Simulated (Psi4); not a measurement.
# H2O (water): PBE/aug-cc-pVTZ

Aim: the vertical singlet–triplet gap of H2O (water) at PBE/aug-cc-pVTZ, from 2 runs. 

The calculation is run with Psi4 1.11.

1 further run of the same task is left out (it didn't finish).

**Measured values to compare with.**

NIST CCCBDB quotes, for the gas: dipole moment 1.85 D.

The results are compared with them further down.

**1. Starting point**

The species is H2O (3 atoms), meant as a singlet with charge 0. SMILES: `O`. Geometry: relaxed at PBE0-D4/def2-TZVP.

Bond lengths: O1–H2 0.960 Å, O1–H3 0.960 Å. Angles: H2–O1–H3 105.1°.

**2. Energy and gradient at PBE/aug-cc-pVTZ**

The input, h2o.py:

```python
import psi4

psi4.set_memory('1600 MB')
psi4.set_num_threads(1)
psi4.core.set_output_file('h2o.out', False)

geom = psi4.geometry("""
0 1
O
H 1 0.959561
H 1 0.959519 2 105.05009
units angstrom
symmetry c1
no_reorient
no_com
""")

psi4.set_options({
    'basis': 'aug-cc-pVTZ',
    'puream': True,
    'e_convergence': 1e-09,
    'd_convergence': 1e-08,
    'scf_type': 'pk',
    'dft_radial_points': 99,
    'dft_spherical_points': 590,
})

energy_value, wavefunction = psi4.gradient("PBE", molecule=geom, return_wfn=True)
psi4.oeprop(wavefunction, "QUADRUPOLE", "MULLIKEN_CHARGES", "MAYER_INDICES")
print('gradient / Eh bohr^-1')
print(energy_value.np.round(6))
print(f'energy = {wavefunction.energy():.10f} Eh')
```

Command:

```bash
python h2o.py
```

h2o.out (excerpt; [...] marks lines left out):

```text
[...]
  Running in c1 symmetry.
[...]
  Nuclear repulsion =    9.171301060888933
[...]
  Multiplicity = 1
[...]
  Nalpha       = 5
  Nbeta        = 5
[...]
    Number of basis functions: 92
[...]
   @RKS iter   1:   -76.15710279296316   -1.15953e-01   8.79725e-03 ADIIS/DIIS
[...]
   @RKS iter   9:   -76.38015043298653   -4.73221e-12   1.32564e-09 DIIS
[...]
    Orbital Energies [Eh]
    ---------------------
    Doubly Occupied:
       1A    -18.759731     2A     -0.931845     3A     -0.485721
       4A     -0.342085     5A     -0.266187
[...]
  @RKS Final Energy:   -76.38015043298653
   => Energetics <=
    Nuclear Repulsion Energy =              9.1713010608889327
    One-Electron Energy =                -122.9419693143492793
    Two-Electron Energy =                  46.6245175801985354
    DFT Exchange-Correlation Energy =      -9.2339997597247159
    Empirical Dispersion Energy =           0.0000000000000000
    VV10 Nonlocal Energy =                  0.0000000000000000
    Total Energy =                        -76.3801504329865253
[...]
  -Total Gradient:
     Atom            X                  Y                   Z
    ------   -----------------  -----------------  -----------------
       1       -0.010483483679    -0.007993355726     0.000000000000
       2        0.000618475424     0.010006010642     0.000000000000
       3        0.009865546915    -0.002012240867    -0.000000000000
[...]
 Multipole Moments:
 ------------------------------------------------------------------------------------
     Multipole            Electronic (a.u.)      Nuclear  (a.u.)        Total (a.u.)
 ------------------------------------------------------------------------------------
 L = 1.  Multiply by 2.5417464519 to convert [e a0] to [Debye]
 Dipole X            :          0.2127399           -0.7711998           -0.5584598
 Dipole Y            :          0.1631132           -0.5912620           -0.4281488
 Dipole Z            :          0.0000000            0.0000000            0.0000000
 Magnitude           :                                                    0.7036965
 L = 2.  Multiply by 1.3450342976 to convert [e a0^2] to [Debye ang]
 Quadrupole XX       :         -7.0593868            2.8189796           -4.2404072
 Quadrupole XY       :          0.3517555           -1.0139113           -0.6621558
[...]
  Mulliken Charges: (a.u.)
   Center  Symbol    Alpha    Beta     Spin     Total
       1     O     4.15826  4.15826  0.00000 -0.31652
       2     H     0.42086  0.42086  0.00000  0.15829
       3     H     0.42088  0.42088  0.00000  0.15824
   Total alpha =  5.00000, Total beta =  5.00000, Total charge = -0.00000
  Mayer Bond Indices:
[...]
```

On the terminal:

```text
gradient / Eh bohr^-1
[[-0.010483 -0.007993  0.      ]
 [ 0.000618  0.010006  0.      ]
 [ 0.009866 -0.002012 -0.      ]]
energy = -76.3801504330 Eh
```

Wall time 8.1 s (1 thread of Intel Xeon 6975P-C (Granite Rapids), shared host); peak memory 0.82 GiB.

**3. The triplet: the energy at UPBE/aug-cc-pVTZ**

The input, calc.py:

```python
import psi4

psi4.set_memory('1600 MB')
psi4.set_num_threads(1)
psi4.set_output_file('output.dat', False)

geom = psi4.geometry("""
0 3
O     -0.57202010     0.37832317    -0.26569549
H      0.88155724     1.03632581     0.59583065
H     -0.30953714    -1.41464898    -0.33013515
units bohr
symmetry c1
""")

psi4.set_options({
    'basis': 'aug-cc-pVTZ',
    'reference': 'uks',
    'puream': True,
    'e_convergence': 1e-09,
    'd_convergence': 1e-08,
    'scf_type': 'pk',
    'dft_radial_points': 99,
    'dft_spherical_points': 590,
    'maxiter': 100,
})

result, w = psi4.energy('pbe', return_wfn=True)
psi4.oeprop(w, 'MAYER_INDICES', 'QUADRUPOLE', 'LOWDIN_CHARGES')
print(f'pbe energy: {result:.10f} Eh')
```

Command:

```bash
python calc.py
```

output.dat (excerpt; [...] marks lines left out):

```text
[...]
  Running in c1 symmetry.
[...]
  Nuclear repulsion =    9.171300737834468
[...]
  Multiplicity = 3
[...]
  Nalpha       = 6
  Nbeta        = 4
[...]
    Number of basis functions: 92
[...]
   @UKS iter   1:   -76.08684332619657   -4.56938e-02   3.50745e-03 ADIIS/DIIS
[...]
   @UKS iter   9:   -76.12005927288598   -4.91696e-12   1.62022e-09 DIIS
[...]
   @S^2 Observed:                2.001547748E+00
[...]
  @UKS Final Energy:   -76.12005927288598
   => Energetics <=
    Nuclear Repulsion Energy =              9.1713007378344678
    One-Electron Energy =                -120.8919793584780962
    Two-Electron Energy =                  44.6868811574234570
    DFT Exchange-Correlation Energy =      -9.0862618096658192
    Empirical Dispersion Energy =           0.0000000000000000
    VV10 Nonlocal Energy =                  0.0000000000000000
    Total Energy =                        -76.1200592728859817
[...]
 Multipole Moments:
 ------------------------------------------------------------------------------------
     Multipole            Electronic (a.u.)      Nuclear  (a.u.)        Total (a.u.)
 ------------------------------------------------------------------------------------
 L = 1.  Multiply by 2.5417464519 to convert [e a0] to [Debye]
 Dipole X            :         -1.2161623            0.8318109           -0.3843514
 Dipole Y            :          0.7344467           -0.5024246            0.2320221
 Dipole Z            :          0.0000000           -0.0000000            0.0000000
 Magnitude           :                                                    0.4489546
 L = 2.  Multiply by 1.3450342976 to convert [e a0^2] to [Debye ang]
 Quadrupole XX       :        -12.3870016            2.6032703           -9.7837313
 Quadrupole XY       :         -0.7391950            0.9294148            0.1902198
[...]
```

The script printed:

```text
pbe energy: -76.1200592729 Eh
```

Wall time 8.1 s (1 thread of Intel Xeon 6975P-C (Granite Rapids), shared host); peak memory 0.82 GiB.

**4. Results**

Level: PBE/aug-cc-pVTZ.

| quantity | value |
| --- | --- |
| singlet: total energy | -76.38015 Eh |
| singlet: dipole moment | 1.79 D |
| singlet: HOMO energy | -7.24 eV |
| singlet: LUMO energy | -0.93 eV |
| singlet: HOMO–LUMO gap | 6.32 eV |
| singlet: largest force on an atom | 0.678 eV/Å |
| triplet: total energy | -76.12006 Eh |
| triplet: dipole moment | 1.14 D |
| triplet: HOMO energy (highest over α and β) | -3.01 eV |
| triplet: ⟨S²⟩ | 2.002 |
| vertical energy of the triplet above the singlet | 7.077 eV |

In words: At this shape the triplet lies 7.08 eV (163 kcal/mol) above the singlet. The largest force (singlet) is 0.68 eV/Å: the shape isn't a stationary point for this species at this level. Mulliken charges (singlet) run from -0.32 on O1 to +0.16 on H2; in a basis this large or diffuse they mean little. At PBE/aug-cc-pVTZ: The measured dipole moment is 1.85 D (NIST CCCBDB); the computed value is 0.06 D (3 %) too low.
